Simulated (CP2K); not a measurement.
# PBE0/TZV2P-MOLOPT-PBE0-GTH (core potential) run of C2H5N (N-methylmethanimine)

What is the energy change on altering one bond length of C2H5N (N-methylmethanimine) at PBE0/TZV2P-MOLOPT-PBE0-GTH (core potential)? 

The results are computed with CP2K 2026.2.

**Experimental background.**

From NIST CCCBDB, for the gas: dipole moment 1.53 D.

How close the calculation comes is told below.

**1. The system as given**

The species is C2H5N (8 atoms), meant as a singlet with charge 0. SMILES: `C=NC`. Geometry: relaxed at PBE0-D4/def2-TZVP.

Bond lengths: C1–N2 1.257 Å, N2–C3 1.439 Å, C1–H4 1.100 Å, C1–H5 1.090 Å, C3–H6 1.100 Å, C3–H7 1.093 Å, C3–H8 1.093 Å. Angles: C1–N2–C3 117.9°, N2–C1–H4 123.2°, N2–C1–H5 119.4°, N2–C3–H6 113.7°, N2–C3–H7 109.0°, N2–C3–H8 109.1°, H4–C1–H5 117.3°, H6–C3–H7 109.1°, H6–C3–H8 109.1°, H7–C3–H8 106.7°.

**2. The energy at PBE0/TZV2P-MOLOPT-PBE0-GTH (core potential)**

Contents of molecule.xyz:

```xyz
8

C     -0.710300     0.748600    -0.789300
N      0.446000     0.313400    -0.558400
C      0.623700    -0.564000     0.568100
H     -1.585200     0.492200    -0.173900
H     -0.872600     1.413800    -1.636900
H     -0.302900    -0.759200     1.127700
H      1.036200    -1.514100     0.218000
H      1.365100    -0.130600     1.244700
```

Contents of qs.inp:

```
&GLOBAL
 PROJECT qs
 RUN_TYPE ENERGY
 PRINT_LEVEL MEDIUM
&END GLOBAL
&FORCE_EVAL
 METHOD Quickstep
 &DFT
  BASIS_SET_FILE_NAME BASIS_MOLOPT_UZH
  BASIS_SET_FILE_NAME BASIS_ADMM_UZH
  POTENTIAL_FILE_NAME POTENTIAL_UZH
  &QS
   METHOD GPW
   EPS_DEFAULT 1.0E-10
  &END QS
  &MGRID
   CUTOFF 400
   REL_CUTOFF 50
   NGRIDS 4
  &END MGRID
  &POISSON
   PERIODIC NONE
   POISSON_SOLVER WAVELET
  &END POISSON
  &SCF
   SCF_GUESS ATOMIC
   EPS_SCF 1.0E-06
   MAX_SCF 50
   &OT
    MINIMIZER DIIS
    PRECONDITIONER FULL_SINGLE_INVERSE
   &END OT
   &OUTER_SCF
    EPS_SCF 1.0E-06
    MAX_SCF 8
   &END OUTER_SCF
  &END SCF
  &XC
   &XC_FUNCTIONAL
    &PBE
     SCALE_X 0.75
     SCALE_C 1.0
    &END PBE
   &END XC_FUNCTIONAL
   &HF
    FRACTION 0.25
    &SCREENING
     EPS_SCHWARZ 1.0E-09
    &END SCREENING
    &MEMORY
     MAX_MEMORY 1050
    &END MEMORY
   &END HF
  &END XC
  &AUXILIARY_DENSITY_MATRIX_METHOD
   ADMM_TYPE ADMMS
   EXCH_CORRECTION_FUNC PBEX
  &END AUXILIARY_DENSITY_MATRIX_METHOD
  &PRINT
   &MOMENTS
    PERIODIC F
    REFERENCE COM
    MAX_MOMENT 1
   &END MOMENTS
   &MO_CUBES
    NLUMO 3
    NHOMO -1
    WRITE_CUBE F
   &END MO_CUBES
   &HIRSHFELD OFF
   &END HIRSHFELD
  &END PRINT
 &END DFT
 &SUBSYS
  &CELL
   ABC 13 13 13
   PERIODIC NONE
  &END CELL
  &TOPOLOGY
   COORD_FILE_NAME molecule.xyz
   COORD_FILE_FORMAT XYZ
   &CENTER_COORDINATES
   &END CENTER_COORDINATES
  &END TOPOLOGY
  &KIND C
   BASIS_SET ORB TZV2P-MOLOPT-PBE0-GTH-q4
   BASIS_SET AUX_FIT admm-tzp-q4
   POTENTIAL GTH-PBE0-q4
  &END KIND
  &KIND N
   BASIS_SET ORB TZV2P-MOLOPT-PBE0-GTH-q5
   BASIS_SET AUX_FIT admm-tzp-q5
   POTENTIAL GTH-PBE0-q5
  &END KIND
  &KIND H
   BASIS_SET ORB TZV2P-MOLOPT-PBE0-GTH-q1
   BASIS_SET AUX_FIT admm-tzp-q1
   POTENTIAL GTH-PBE0-q1
  &END KIND
 &END SUBSYS
&END FORCE_EVAL
```

Command:

```sh
$ OMP_NUM_THREADS=1 cp2k.psmp qs.inp > qs.out
```

The program printed (excerpt; [...] marks lines left out):

```text
CP2K| version string:                                       CP2K version 2026.2
[...]
 GLOBAL| Method name                                                        CP2K
[...]
 GLOBAL| Run type                                                         ENERGY
[...]
 DFT| Spin restricted Kohn-Sham (RKS) calculation                            RKS
 DFT| Multiplicity                                                             1
[...]
 DFT| Charge                                                                   0
[...]
 FUNCTIONAL| PBE:
 QS| Method:                                                                 GPW
[...]
 QS| Density cutoff [a.u.]:                                                200.0
[...]
 QS| Relative density cutoff [a.u.]:                                        25.0
[...]
                             - Atoms:                                          8
[...]
                             - Spherical basis functions:                    157
[...]
 Number of electrons:                                                         18
[...]
     1 OT DIIS     0.80E-01    5.2     0.13785852       -21.3726721087 -2.14E+01
[...]
    47 OT DIIS     0.80E-01    3.9     0.00000075       -24.2605726217 -2.36E-10
  *** SCF run converged in    47 steps ***
[...]
  Overlap energy of the core charge distribution:               0.00000225430001
  Self energy of the core charge distribution:                -58.40095046953949
  Core Hamiltonian energy:                                     18.06251804305762
  Hartree energy:                                              23.85183045948140
  Exchange-correlation energy:                                 -5.98724306505916
  Hartree-Fock Exchange energy:                                -1.78672984389388
  Total energy:                                               -24.26057262165350
[...]
                     Mulliken Population Analysis
 #  Atom  Element  Kind  Atomic population                           Net charge
       1     C        1          4.056662                             -0.056662
       2     N        2          5.132229                             -0.132229
       3     C        1          4.071026                             -0.071026
       4     H        3          0.966392                              0.033608
       5     H        3          0.935196                              0.064804
       6     H        3          0.971604                              0.028396
       7     H        3          0.933462                              0.066538
       8     H        3          0.933430                              0.066570
 # Total charge                             18.000000                  0.000000
[...]
  Dipole moment [Debye]
    X= -0.1266654E+01 Y= -0.3597213E+00 Z=  0.8704388E+00  Total=      1.5784406
[...]
 HOMO - LUMO gap [eV] :    6.994689
 ENERGY| Total FORCE_EVAL ( QS ) energy [hartree]            -24.260572621653498
[...]
```

Run time: 3.1 min. Hardware: 1 thread of AMD EPYC 9R45 (Zen 5), shared host; peak memory 1.8 GiB.

**3. The distorted shape**

Contents of run.inp:

```
&FORCE_EVAL
  METHOD Quickstep
  &DFT
    BASIS_SET_FILE_NAME BASIS_MOLOPT_UZH
    BASIS_SET_FILE_NAME BASIS_ADMM_UZH
    POTENTIAL_FILE_NAME POTENTIAL_UZH
    CHARGE 0
    MULTIPLICITY 1
    &QS
      METHOD GPW
      EPS_DEFAULT 1.0E-10
    &END QS
    &MGRID
      CUTOFF 400
      REL_CUTOFF 50
      NGRIDS 4
    &END MGRID
    &POISSON
      PERIODIC NONE
      POISSON_SOLVER WAVELET
    &END POISSON
    &SCF
      SCF_GUESS ATOMIC
      EPS_SCF 1.0E-06
      MAX_SCF 30
      &OT ON
        MINIMIZER DIIS
        PRECONDITIONER FULL_SINGLE_INVERSE
      &END OT
      &OUTER_SCF
        EPS_SCF 1.0E-06
        MAX_SCF 10
      &END OUTER_SCF
    &END SCF
    &XC
      &XC_FUNCTIONAL
        &PBE
          SCALE_X 0.75
          SCALE_C 1.0
        &END PBE
      &END XC_FUNCTIONAL
      &HF
        FRACTION 0.25
        &SCREENING
          EPS_SCHWARZ 1.0E-09
          SCREEN_ON_INITIAL_P F
        &END SCREENING
        &INTERACTION_POTENTIAL
          POTENTIAL_TYPE COULOMB
        &END INTERACTION_POTENTIAL
        &MEMORY
          MAX_MEMORY 1050
        &END MEMORY
      &END HF
    &END XC
    &AUXILIARY_DENSITY_MATRIX_METHOD
      ADMM_TYPE ADMMS
      EXCH_CORRECTION_FUNC PBEX
    &END AUXILIARY_DENSITY_MATRIX_METHOD
    &PRINT
      &MOMENTS
        PERIODIC F
        REFERENCE COM
        MAX_MOMENT 1
      &END MOMENTS
      &MO_CUBES
        NLUMO 1
        NHOMO -1
        WRITE_CUBE F
      &END MO_CUBES
      &HIRSHFELD OFF
      &END HIRSHFELD
    &END PRINT
  &END DFT
  &SUBSYS
    &CELL
      ABC [angstrom] 13.1 13.1 13.1
      PERIODIC NONE
    &END CELL
    &COORD
      UNIT bohr
      C     -1.0942024     1.4873486    -1.6660525
      N      1.0908879     0.6649398    -1.2297147
      C      1.4266922    -0.9931059     0.8990618
      H     -2.9955939     0.9301232    -0.3286234
      H     -1.4009050     2.7443944    -3.2677843
      H     -0.3243280    -1.3619804     1.9565525
      H      2.2062042    -2.7885347     0.2374687
      H      2.8277352    -0.1740986     2.1776505
    &END COORD
    &TOPOLOGY
      &CENTER_COORDINATES
      &END CENTER_COORDINATES
    &END TOPOLOGY
    &KIND C
      BASIS_SET ORB TZV2P-MOLOPT-PBE0-GTH-q4
      BASIS_SET AUX_FIT admm-tzp-q4
      POTENTIAL GTH-PBE0-q4
    &END KIND
    &KIND N
      BASIS_SET ORB TZV2P-MOLOPT-PBE0-GTH-q5
      BASIS_SET AUX_FIT admm-tzp-q5
      POTENTIAL GTH-PBE0-q5
    &END KIND
    &KIND H
      BASIS_SET ORB TZV2P-MOLOPT-PBE0-GTH-q1
      BASIS_SET AUX_FIT admm-tzp-q1
      POTENTIAL GTH-PBE0-q1
    &END KIND
  &END SUBSYS
&END FORCE_EVAL

&GLOBAL
  PROJECT run
  RUN_TYPE ENERGY
  PRINT_LEVEL MEDIUM
&END GLOBAL
```

Command:

```sh
$ OMP_NUM_THREADS=1 cp2k.psmp -i run.inp > run.out 2>&1
```

The program printed (excerpt; [...] marks lines left out):

```text
CP2K| version string:                                       CP2K version 2026.2
[...]
 GLOBAL| Method name                                                        CP2K
[...]
 GLOBAL| Run type                                                         ENERGY
[...]
 DFT| Spin restricted Kohn-Sham (RKS) calculation                            RKS
 DFT| Multiplicity                                                             1
[...]
 DFT| Charge                                                                   0
[...]
 FUNCTIONAL| PBE:
 QS| Method:                                                                 GPW
[...]
 QS| Density cutoff [a.u.]:                                                200.0
[...]
 QS| Relative density cutoff [a.u.]:                                        25.0
[...]
                             - Atoms:                                          8
[...]
                             - Spherical basis functions:                    157
[...]
 Number of electrons:                                                         18
[...]
     1 OT DIIS     0.80E-01    5.0     0.13927954       -21.3849354196 -2.14E+01
[...]
     6 OT DIIS     0.80E-01    4.0     0.00000071       -24.2487061586 -8.66E-10
  *** SCF run converged in     6 steps ***
[...]
  Overlap energy of the core charge distribution:               0.00000198601046
  Self energy of the core charge distribution:                -58.40095046953949
  Core Hamiltonian energy:                                     17.91053943258200
  Hartree energy:                                              23.96201918879713
  Exchange-correlation energy:                                 -5.94810842401461
  Hartree-Fock Exchange energy:                                -1.77220787240913
  Total energy:                                               -24.24870615857363
[...]
  Dipole moment [Debye]
    X= -0.1085442E+01 Y= -0.3500076E+00 Z=  0.8014902E+00  Total=      1.3939429
[...]
 HOMO - LUMO gap [eV] :    7.047730
 ENERGY| Total FORCE_EVAL ( QS ) energy [hartree]            -24.248706158573629
[...]
```

Run time: 2.4 min. Hardware: 1 thread of AMD EPYC 9R45 (Zen 5), shared host; peak memory 1.8 GiB.

**4. What came out**

Level: PBE0/TZV2P-MOLOPT-PBE0-GTH (core potential).

```
                                                         quantity         value
                                        first shape: total energy  -24.26057 Eh
                                       first shape: dipole moment        1.58 D
                                         first shape: HOMO energy      -7.28 eV
                                         first shape: LUMO energy      -0.28 eV
                                       first shape: HOMO–LUMO gap       6.99 eV
                                    distorted shape: total energy  -24.24871 Eh
                                   distorted shape: dipole moment        1.39 D
                                     distorted shape: HOMO energy      -7.35 eV
                                     distorted shape: LUMO energy      -0.30 eV
                                   distorted shape: HOMO–LUMO gap       7.05 eV
energy change with the C1–H4 bond stretched from 1.100 to 1.265 Å      0.323 eV
```

**Reading.** With the C1–H4 bond stretched from 1.100 to 1.265 Å the energy rises by 0.32 eV (31.2 kJ/mol). The measured dipole moment is 1.53 D (NIST CCCBDB); the computed value is 0.05 D (3 %) too high.
